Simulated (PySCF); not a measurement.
# C₂H₆: fields and orbitals

Aim: take C₂H₆ and analyse its density (charges, bond critical points, surface potential), see where an electron leaves and enters and measure its response to a uniform field.

The runs use PySCF 2.14.0; levels as typed in each script, gas phase, geometry from GFN2-xTB.

**1. The system as given**

SMILES `CC`, 8 atoms, charge 0, spin multiplicity 1.

Bond lengths: C1–C2 1.521 Å, C1–H3 1.088 Å, C1–H4 1.088 Å, C1–H5 1.088 Å, C2–H6 1.088 Å, C2–H7 1.088 Å, C2–H8 1.088 Å. Angles: C2–C1–H3 110.6°, C2–C1–H4 110.6°, C2–C1–H5 110.6°, H3–C1–H4 108.3°, H3–C1–H5 108.3°, H4–C1–H5 108.3°, C1–C2–H6 110.6°, C1–C2–H7 110.6°, C1–C2–H8 110.6°, H6–C2–H7 108.3°, H6–C2–H8 108.3°, H7–C2–H8 108.3°.

Coordinates:

```xyz
8
charge 0, multiplicity 1
C    -0.7607    0.0000    0.0000
C     0.7607    0.0000    0.0000
H    -1.1438    0.3852   -0.9424
H    -1.1435   -1.0090    0.1375
H    -1.1438    0.6235    0.8048
H     1.1437    1.0083   -0.1405
H     1.1437   -0.6258   -0.8030
H     1.1437   -0.3825    0.9435
```

**2. Density, bond paths and surface potential (B3LYP/def2-svpd)**

File input.py:

```python
import numpy as np
from pyscf import gto, scf, dft
from pyscf.scf import atom_ks, atom_hf
from scipy.linalg import block_diag

def solve(mol, dm0=None, hcore=None):
    mf = (dft.UKS if mol.spin else dft.RKS)(mol, xc='b3lyp')
    mf.grids.level = 3
    mf = mf.density_fit(auxbasis='def2-universal-jkfit')
    mf.conv_tol, mf.max_cycle = 1e-8, 80
    if hcore is not None:
        mf.get_hcore = lambda *args: hcore
    mf.kernel(dm0)
    if not mf.converged:
        mf = mf.newton().run(mf.mo_coeff, mf.mo_occ, max_cycle=30)
    assert mf.converged, 'SCF not converged'
    return mf

mol = gto.M(atom='''
C     -0.76071     0.00002     0.00001
C      0.76069     0.00001     0.00000
H     -1.14376     0.38525    -0.94235
H     -1.14354    -1.00896     0.13753
H     -1.14376     0.62351     0.80480
H      1.14374     1.00832    -0.14053
H      1.14373    -0.62584    -0.80296
H      1.14374    -0.38245     0.94348
''', basis='def2-svpd', charge=0, spin=0, verbose=4)
mf = solve(mol)
mf.analyze()
# spherically averaged free atoms, for the promolecule
atm = atom_ks.get_atm_nrks(mol, xc='b3lyp')
pro = block_diag(*[(atm[a[0]][2] * atm[a[0]][3]) @ atm[a[0]][2].T for a in mol._atom])
np.savez('result.npz', e=mf.e_tot, c=mf.mo_coeff, occ=mf.mo_occ, eps=mf.mo_energy, pro=pro, dip=mf.dip_moment(verbose=0), s2=mf.spin_square()[0])
```

Launch:

```sh
$ OMP_NUM_THREADS=1 python input.py
```

Log:

```text
[ENV] PYSCF_TMPDIR <dir>
[ENV] PYSCF_MAX_MEMORY 2200
[INPUT] verbose = 4
[INPUT] num. atoms = 8
[INPUT] num. electrons = 18
[INPUT] charge = 0
[INPUT] spin (= nelec alpha-beta = 2S) = 0
[INPUT] symmetry False subgroup None
[INPUT] Mole.unit = angstrom
[INPUT] Symbol           X                Y                Z      unit          X                Y                Z       unit  Magmom
[INPUT]  1 C     -0.760710000000   0.000020000000   0.000010000000 AA   -1.437533560218   0.000037794522   0.000018897261 Bohr   0.0
[INPUT]  2 C      0.760690000000   0.000010000000   0.000000000000 AA    1.437495765695   0.000018897261   0.000000000000 Bohr   0.0
[INPUT]  3 H     -1.143760000000   0.385250000000  -0.942350000000 AA   -2.161393152233   0.728016989489  -1.780783413484 Bohr   0.0
[INPUT]  4 H     -1.143540000000  -1.008960000000   0.137530000000 AA   -2.160977412485  -1.906658070641   0.259894033911 Bohr   0.0
[INPUT]  5 H     -1.143760000000   0.623510000000   0.804800000000 AA   -2.161393152233   1.178263135928   1.520851585050 Bohr   0.0
[INPUT]  6 H      1.143740000000   1.008320000000  -0.140530000000 AA    2.161355357710   1.905448645921  -0.265563212285 Bohr   0.0
[INPUT]  7 H      1.143730000000  -0.625840000000  -0.802960000000 AA    2.161336460449  -1.182666197798  -1.517374488981 Bohr   0.0
[INPUT]  8 H      1.143740000000  -0.382450000000   0.943480000000 AA    2.161355357710  -0.722725756340   1.782918804005 Bohr   0.0

nuclear repulsion = 42.4438773612387
number of shells = 40
number of NR pGTOs = 120
number of NR cGTOs = 88
basis = def2-svpd
ecp = {}

******** <class 'pyscf.df.df_jk.DFRKS'> ********
method = DFRKS
initial guess = minao
damping factor = 0
level_shift factor = 0
DIIS = <class 'pyscf.scf.diis.CDIIS'>
diis_start_cycle = 1
diis_space = 8
diis_damp = 0
SCF conv_tol = 1e-08
SCF conv_tol_grad = None
SCF max_cycles = 80
direct_scf = False
XC library pyscf.dft.libxc version 7.0.0
    S. Lehtola, C. Steigemann, M. J.T. Oliveira, and M. A.L. Marques.,  SoftwareX 7, 1–5 (2018)
XC functionals = b3lyp
    P. J. Stephens, F. J. Devlin, C. F. Chabalowski, and M. J. Frisch.,  J. Phys. Chem. 98, 11623 (1994)
radial grids:
    Treutler-Ahlrichs [JCP 102, 346 (1995); DOI:10.1063/1.469408] (M4) radial grids

becke partition: Becke, JCP 88, 2547 (1988); DOI:10.1063/1.454033
pruning grids: <function nwchem_prune at 0x7a448879b600>
grids dens level: 3
symmetrized grids: False
atomic radii adjust function: <function treutler_atomic_radii_adjust at 0x7a448879bba0>
small_rho_cutoff = 0
Set gradient conv threshold to 0.0001
Initial guess from minao.
tot grids = 87088
******** <class 'pyscf.df.df.DF'> ********
auxbasis = def2-universal-jkfit
init E= -79.6436967925951
  HOMO = -0.397944788790799  LUMO = -0.00736498600721314  gap/eV = 10.62822
cycle= 1 E= -79.7458452355139  delta_E= -0.102  |g|= 0.328  |ddm|= 3.27
  HOMO = -0.28801761477858  LUMO = 0.0368108879053053  gap/eV = 8.83903
cycle= 2 E= -79.7320683655381  delta_E= 0.0138  |g|= 0.404  |ddm|= 0.762
  HOMO = -0.345852024006446  LUMO = 0.0222899286918294  gap/eV = 10.01765
cycle= 3 E= -79.7764879811846  delta_E= -0.0444  |g|= 0.0137  |ddm|= 0.389
  HOMO = -0.346686544814218  LUMO = 0.0220973228476082  gap/eV = 10.03512
cycle= 4 E= -79.7765310696853  delta_E= -4.31e-05  |g|= 0.00314  |ddm|= 0.0323
  HOMO = -0.346674391189863  LUMO = 0.022077653421801  gap/eV = 10.03425
cycle= 5 E= -79.7765335739575  delta_E= -2.5e-06  |g|= 5.97e-05  |ddm|= 0.00655
  HOMO = -0.346688095631231  LUMO = 0.0220746679884218  gap/eV = 10.03455
cycle= 6 E= -79.7765335752106  delta_E= -1.25e-09  |g|= 6.4e-06  |ddm|= 0.000167
  HOMO = -0.3466859354339  LUMO = 0.0220754100622931  gap/eV = 10.03451
Extra cycle  E= -79.776533575209  delta_E= 1.65e-12  |g|= 7.22e-06  |ddm|= 1.7e-05
converged SCF energy = -79.776533575209
**** SCF Summaries ****
Total Energy =                         -79.776533575208958
Nuclear Repulsion Energy =              42.443877361238670
One-electron Energy =                 -189.519053804433952
Two-electron Energy =                   67.298642867986317
Two-electron Coulomb Energy =           80.382802132279082
DFT Exchange-Correlation Energy =      -13.084159264292763
HOMO-LUMO gap [eV] =                    10.034507321551487
**** MO energy ****
MO #1   energy= -10.1742286925472  occ= 2
MO #2   energy= -10.1741147684172  occ= 2
MO #3   energy= -0.75092926139796  occ= 2
MO #4   energy= -0.610948253682027 occ= 2
MO #5   energy= -0.440165541635803 occ= 2
MO #6   energy= -0.440160249258546 occ= 2
MO #7   energy= -0.369765889805976 occ= 2
MO #8   energy= -0.346695748732249 occ= 2
MO #9   energy= -0.3466859354339   occ= 2
MO #10  energy= 0.0220754100622931 occ= 0
MO #11  energy= 0.0528730305397516 occ= 0
MO #12  energy= 0.0957976069793306 occ= 0
MO #13  energy= 0.0958055316249959 occ= 0
MO #14  energy= 0.115001808843448  occ= 0
MO #15  energy= 0.115011729777557  occ= 0
MO #16  energy= 0.149735304978245  occ= 0
MO #17  energy= 0.160827410722787  occ= 0
MO #18  energy= 0.160831329104815  occ= 0
MO #19  energy= 0.187728054043702  occ= 0
MO #20  energy= 0.187740780117236  occ= 0
MO #21  energy= 0.188719421550932  occ= 0
MO #22  energy= 0.240054116835061  occ= 0
MO #23  energy= 0.240067910430303  occ= 0
MO #24  energy= 0.288572949699597  occ= 0
MO #25  energy= 0.306041035626653  occ= 0
MO #26  energy= 0.318021471374104  occ= 0
MO #27  energy= 0.356842653247164  occ= 0
MO #28  energy= 0.35997841015637   occ= 0
MO #29  energy= 0.359992754350816  occ= 0
MO #30  energy= 0.364203069520077  occ= 0
MO #31  energy= 0.364211124624343  occ= 0
MO #32  energy= 0.369309417925162  occ= 0
MO #33  energy= 0.396548938136649  occ= 0
MO #34  energy= 0.396555384168175  occ= 0
MO #35  energy= 0.400770685291068  occ= 0
MO #36  energy= 0.41352976588036   occ= 0
MO #37  energy= 0.4717644142637    occ= 0
MO #38  energy= 0.47868253684062   occ= 0
MO #39  energy= 0.478686588059275  occ= 0
MO #40  energy= 0.488924071132564  occ= 0
MO #41  energy= 0.48894071996269   occ= 0
MO #42  energy= 0.492379293203804  occ= 0
MO #43  energy= 0.492394677358583  occ= 0
MO #44  energy= 0.529333405507421  occ= 0
MO #45  energy= 0.543299374141717  occ= 0
MO #46  energy= 0.543313594538129  occ= 0
MO #47  energy= 0.807494803782562  occ= 0
MO #48  energy= 0.84547260423013   occ= 0
MO #49  energy= 0.883662493904489  occ= 0
MO #50  energy= 0.909335143316942  occ= 0
MO #51  energy= 0.909352072111686  occ= 0
MO #52  energy= 0.994041783676062  occ= 0
MO #53  energy= 0.994071700756073  occ= 0
MO #54  energy= 0.999598296358353  occ= 0
MO #55  energy= 1.0545373773947    occ= 0
MO #56  energy= 1.05457124836933   occ= 0
MO #57  energy= 1.08085949741842   occ= 0
MO #58  energy= 1.20528406990204   occ= 0
MO #59  energy= 1.20535015246749   occ= 0
MO #60  energy= 1.28102334491335   occ= 0
MO #61  energy= 1.58327531515679   occ= 0
MO #62  energy= 1.58330612899163   occ= 0
MO #63  energy= 1.60616733052232   occ= 0
MO #64  energy= 1.60617558929981   occ= 0
MO #65  energy= 1.6781896017758    occ= 0
MO #66  energy= 1.68472335165763   occ= 0
MO #67  energy= 1.85539736128542   occ= 0
MO #68  energy= 1.85540858391087   occ= 0
...
pop of  0 C 3dxy          0.00047
pop of  0 C 3dyz          0.00033
pop of  0 C 3dz^2         0.00047
pop of  0 C 3dxz          0.00047
pop of  0 C 3dx2-y2       0.00074
pop of  0 C 4dxy          0.00031
pop of  0 C 4dyz          0.00096
pop of  0 C 4dz^2         0.00082
pop of  0 C 4dxz          0.00031
pop of  0 C 4dx2-y2       0.00053
pop of  1 C 1s            1.99986
pop of  1 C 2s            0.99900
pop of  1 C 3s            0.00394
pop of  1 C 4s            0.00026
pop of  1 C 2px           1.03616
pop of  1 C 2py           1.11572
pop of  1 C 2pz           1.11573
pop of  1 C 3px           0.00266
pop of  1 C 3py           0.00351
pop of  1 C 3pz           0.00351
pop of  1 C 3dxy          0.00047
pop of  1 C 3dyz          0.00033
pop of  1 C 3dz^2         0.00047
pop of  1 C 3dxz          0.00047
pop of  1 C 3dx2-y2       0.00074
pop of  1 C 4dxy          0.00031
pop of  1 C 4dyz          0.00096
pop of  1 C 4dz^2         0.00082
pop of  1 C 4dxz          0.00031
pop of  1 C 4dx2-y2       0.00053
pop of  2 H 1s            0.89727
pop of  2 H 2s            0.00539
pop of  2 H 2px           0.00029
pop of  2 H 2py           0.00016
pop of  2 H 2pz           0.00067
pop of  2 H 3px           0.00046
pop of  2 H 3py           0.00033
pop of  2 H 3pz           0.00018
pop of  3 H 1s            0.89732
pop of  3 H 2s            0.00539
pop of  3 H 2px           0.00029
pop of  3 H 2py           0.00076
pop of  3 H 2pz           0.00007
pop of  3 H 3px           0.00046
pop of  3 H 3py           0.00015
pop of  3 H 3pz           0.00035
pop of  4 H 1s            0.89727
pop of  4 H 2s            0.00540
pop of  4 H 2px           0.00029
pop of  4 H 2py           0.00032
pop of  4 H 2pz           0.00050
pop of  4 H 3px           0.00046
pop of  4 H 3py           0.00028
pop of  4 H 3pz           0.00023
pop of  5 H 1s            0.89728
pop of  5 H 2s            0.00539
pop of  5 H 2px           0.00029
pop of  5 H 2py           0.00076
pop of  5 H 2pz           0.00007
pop of  5 H 3px           0.00046
pop of  5 H 3py           0.00015
pop of  5 H 3pz           0.00035
pop of  6 H 1s            0.89728
pop of  6 H 2s            0.00539
pop of  6 H 2px           0.00029
pop of  6 H 2py           0.00032
pop of  6 H 2pz           0.00050
pop of  6 H 3px           0.00046
pop of  6 H 3py           0.00028
pop of  6 H 3pz           0.00023
pop of  7 H 1s            0.89727
pop of  7 H 2s            0.00539
pop of  7 H 2px           0.00029
pop of  7 H 2py           0.00016
pop of  7 H 2pz           0.00067
pop of  7 H 3px           0.00046
pop of  7 H 3py           0.00033
pop of  7 H 3pz           0.00018
 ** Mulliken atomic charges  **
charge of    0C =     -0.28573
charge of    1C =     -0.28576
charge of    2H =      0.09526
charge of    3H =      0.09521
charge of    4H =      0.09526
charge of    5H =      0.09525
charge of    6H =      0.09525
charge of    7H =      0.09525
Dipole moment(X, Y, Z, Debye):  0.00011,  0.00009, -0.00004
Spherically averaged atomic KS for {'H', 'C'}

******** <class 'pyscf.scf.atom_ks.AtomSphAverageRKS'> ********
method = AtomSphAverageRKS
initial guess = vsap
damping factor = 0
level_shift factor = 0
diis_start_cycle = 1
diis_space = 12
SCF conv_tol = 1e-09
SCF conv_tol_grad = None
SCF max_cycles = 50
direct_scf = True
direct_scf_tol = 1e-13
XC library pyscf.dft.libxc version 7.0.0
    S. Lehtola, C. Steigemann, M. J.T. Oliveira, and M. A.L. Marques.,  SoftwareX 7, 1–5 (2018)
XC functionals = b3lyp
    P. J. Stephens, F. J. Devlin, C. F. Chabalowski, and M. J. Frisch.,  J. Phys. Chem. 98, 11623 (1994)
radial grids:
    Treutler-Ahlrichs [JCP 102, 346 (1995); DOI:10.1063/1.469408] (M4) radial grids

becke partition: Becke, JCP 88, 2547 (1988); DOI:10.1063/1.454033
pruning grids: <function nwchem_prune at 0x7a448879b600>
grids dens level: 3
symmetrized grids: False
atomic radii adjust function: <function treutler_atomic_radii_adjust at 0x7a448879bba0>
User specified grid scheme (100, 434)
small_rho_cutoff = 0
Set gradient conv threshold to 3.16228e-05
tot grids = 24752
init E= 4.76701798583994
cycle= 1 E= 4.74863575451133  delta_E= -0.0184  |g|=    0  |ddm|= 0.545
cycle= 2 E= 4.74326794545092  delta_E= -0.00537  |g|=    0  |ddm|= 0.325
cycle= 3 E= 4.74040959584038  delta_E= -0.00286  |g|=    0  |ddm|= 0.158
cycle= 4 E= 4.74019791072221  delta_E= -0.000212  |g|=    0  |ddm|= 0.0632
cycle= 5 E= 4.74008743245939  delta_E= -0.00011  |g|=    0  |ddm|= 0.0315
cycle= 6 E= 4.74007919985524  delta_E= -8.23e-06  |g|=    0  |ddm|= 0.0124
cycle= 7 E= 4.74007492757345  delta_E= -4.27e-06  |g|=    0  |ddm|= 0.0062
cycle= 8 E= 4.74007460761707  delta_E= -3.2e-07  |g|=    0  |ddm|= 0.00245
cycle= 9 E= 4.74007444177025  delta_E= -1.66e-07  |g|=    0  |ddm|= 0.00122
cycle= 10 E= 4.74007442933636  delta_E= -1.24e-08  |g|=    0  |ddm|= 0.000482
cycle= 11 E= 4.74007442289283  delta_E= -6.44e-09  |g|=    0  |ddm|= 0.000241
cycle= 12 E= 4.74007442221355  delta_E= -6.79e-10  |g|=    0  |ddm|= 3.96e-05
Extra cycle  E= 4.74007442216042  delta_E= -5.31e-11  |g|=    0  |ddm|= 3.15e-05
Atomic HF for atom  C  converged. SCF energy = 4.74007442216042

******** <class 'pyscf.scf.atom_ks.AtomSphAverageRKS'> ********
method = AtomSphAverageRKS
initial guess = vsap
damping factor = 0
level_shift factor = 0
diis_start_cycle = 1
diis_space = 12
SCF conv_tol = 1e-09
SCF conv_tol_grad = None
SCF max_cycles = 50
direct_scf = True
direct_scf_tol = 1e-13
XC library pyscf.dft.libxc version 7.0.0
    S. Lehtola, C. Steigemann, M. J.T. Oliveira, and M. A.L. Marques.,  SoftwareX 7, 1–5 (2018)
XC functionals = b3lyp
    P. J. Stephens, F. J. Devlin, C. F. Chabalowski, and M. J. Frisch.,  J. Phys. Chem. 98, 11623 (1994)
radial grids:
    Treutler-Ahlrichs [JCP 102, 346 (1995); DOI:10.1063/1.469408] (M4) radial grids

becke partition: Becke, JCP 88, 2547 (1988); DOI:10.1063/1.454033
pruning grids: <function nwchem_prune at 0x7a448879b600>
grids dens level: 3
symmetrized grids: False
atomic radii adjust function: <function treutler_atomic_radii_adjust at 0x7a448879bba0>
User specified grid scheme (100, 434)
small_rho_cutoff = 0
Set gradient conv threshold to 3.16228e-05
tot grids = 26240
init E= 42.0066164562657
cycle= 1 E= 41.9981334704193  delta_E= -0.00848  |g|=    0  |ddm|= 0.231
cycle= 2 E= 41.9980471760357  delta_E= -8.63e-05  |g|=    0  |ddm|= 0.0232
cycle= 3 E= 41.9980460587398  delta_E= -1.12e-06  |g|=    0  |ddm|= 0.00264
cycle= 4 E= 41.9980460445459  delta_E= -1.42e-08  |g|=    0  |ddm|= 0.000298
cycle= 5 E= 41.9980460443651  delta_E= -1.81e-10  |g|=    0  |ddm|= 3.36e-05
Extra cycle  E= 41.9980460443628  delta_E= -2.3e-12  |g|=    0  |ddm|= 3.79e-06
Atomic HF for atom  H  converged. SCF energy = 41.9980460443628
```

It took 4 s on 1 thread of Intel Xeon 6975P-C (Granite Rapids), shared host; peak memory 0.36 GiB.

The free atoms at the end serve only for the promolecule density; their printed energies are not used.

**3. Post-processing**

Deformation density: the molecule less spherical free atoms.

C1–H5 and C2–H7: +0.67 e/Å³ at the bond critical point (bond length 1.09 Å). C1–C2: +0.44 e/Å³ at the bond critical point (bond length 1.52 Å). In all, 1.6 electrons are displaced relative to the promolecule.

The highest Hirshfeld charge is on H3, H4, H5, H6, H7 and H8 (+0.03 e), the lowest on C1 and C2 (−0.10 e).

Topology of the density (QTAIM).

8 nuclei, 7 bond, 0 ring and 0 cage critical points: 8 − 7 + 0 − 0 = 1, as the Poincaré–Hopf relation requires.

| bond | length (Å) | ρ (a.u.) | ∇²ρ (a.u.) | ε | H (a.u.) |
| --- | --- | --- | --- | --- | --- |
| C1–H3 (×6) | 1.088 | 0.278 | −1.01 | 0.00 | −0.299 |
| C1–C2 | 1.521 | 0.245 | −0.57 | 0.00 | −0.196 |

Shared-shell (covalent): ρ = 0.278, ∇²ρ = −1.01, H = −0.299 a.u.

On the 0.001 a.u. surface of the density.

Highest: 0.30 V, 1.4 Å from H3, and at symmetry-equivalent points. Lowest: −0.10 V, about equally far (1.7 Å) from H4 and H5, over C1 (2.0 Å), and at symmetry-equivalent points.

About 66 Å³; the dipole moment is 0.0 D.

(Continued in part 2 of 3.)
